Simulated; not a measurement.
## Data sheet: Os (DFT)

Os:
```
Os
1.0
    2.75408     0.00000     0.00000
   -1.37704     2.38511     0.00000
    0.00000     0.00000     4.34674
Os
2
Direct
  0.33333   0.66667   0.75000
  0.66667   0.33333   0.25000
```

Space group P6_3/mmc (No. 194), hcp (Mg type); conventional cell a = 2.754 Å, b = 2.754 Å, c = 4.347 Å, α = 90.00°, β = 90.00°, γ = 120.00°.

Method: PBE in a plane-wave PAW code. The cell and atoms are relaxed at this level. Other levels are named where they apply.

### Cell and energy

```
Quantity               Value
---------------  -----------
Volume per atom     14.28 Å³
Density          22.13 g/cm³
```

### Electronic structure

```
Quantity                                                                    Result
------------------------------------  --------------------------------------------
Electronic character                                             metallic (no gap)
Density of states at the Fermi level  0.62 states/eV per atom (mean over ±0.08 eV)
```

### Mechanics

```
Quantity                                                                                      Value
--------------------------------------------  -----------------------------------------------------
Bulk modulus (Birch–Murnaghan fit)                                                          397 GPa
Pressure derivative B′                                                                          4.8
Elastic constants (relaxed ions, GPa)         C11 = 730, C12 = 220, C13 = 216, C33 = 819, C44 = 256
Mechanical stability                                         stable (all eigenvalues of C positive)
Hill bulk and shear moduli                                                          398 and 262 GPa
Young's modulus                                                                             644 GPa
Poisson's ratio                                                                                0.23
Debye temperature from the elastic constants                                                  467 K
```

Measured values beside these (the calculation is for a static lattice, so differences also hold thermal and zero-point effects unless the basis says static lattice):

```tsv
quantity	measured	PBE	basis and source
V (Å³/atom)	13.85	14.28	static lattice; 0 K; as given in K. Lejaeghere, V. Van Speybroeck, G. Van Oost et al., Critical reviews in solid state and materials sciences (2013), arXiv:1204.2733
B₀ (GPa)	425	397	static lattice; 0 K; zero-point energy and finite temperature contributions removed; as given in Vázquez-Parga, Fernández-Martínez, Viñes, J. Chem. Theory Comput. (2023), doi:10.1021/acs.jctc.3c00612
C11 (GPa)	763	730	0 K or low temperature; 0 K; as given in Zhong-Li Liu, Ya-Dong Wei, Xiao-Dong Xu et al., Computational Materials Science (2023), arXiv:2002.00005
C12 (GPa)	228	220	0 K or low temperature; 0 K; as given in Zhong-Li Liu, Ya-Dong Wei, Xiao-Dong Xu et al., Computational Materials Science (2023), arXiv:2002.00005
C13 (GPa)	218	216	0 K or low temperature; 0 K; as given in Zhong-Li Liu, Ya-Dong Wei, Xiao-Dong Xu et al., Computational Materials Science (2023), arXiv:2002.00005
C33 (GPa)	843	819	0 K or low temperature; 0 K; as given in Zhong-Li Liu, Ya-Dong Wei, Xiao-Dong Xu et al., Computational Materials Science (2023), arXiv:2002.00005
C44 (GPa)	269	256	0 K or low temperature; 0 K; as given in Zhong-Li Liu, Ya-Dong Wei, Xiao-Dong Xu et al., Computational Materials Science (2023), arXiv:2002.00005
```

Symmetry was held in the PBE relaxation. No spin polarisation was allowed. As this level gives no gap, shear constants depend on the k-mesh and smearing (Fermi–Dirac, 0.1 eV here). Axis ratios of metals converge slowly with the k-mesh, so a and c are less sure than the volume. Scalar-relativistic: spin–orbit coupling is off unless named, which matters more the heavier the elements.

Potentials: the later of the program's two PAW sets.
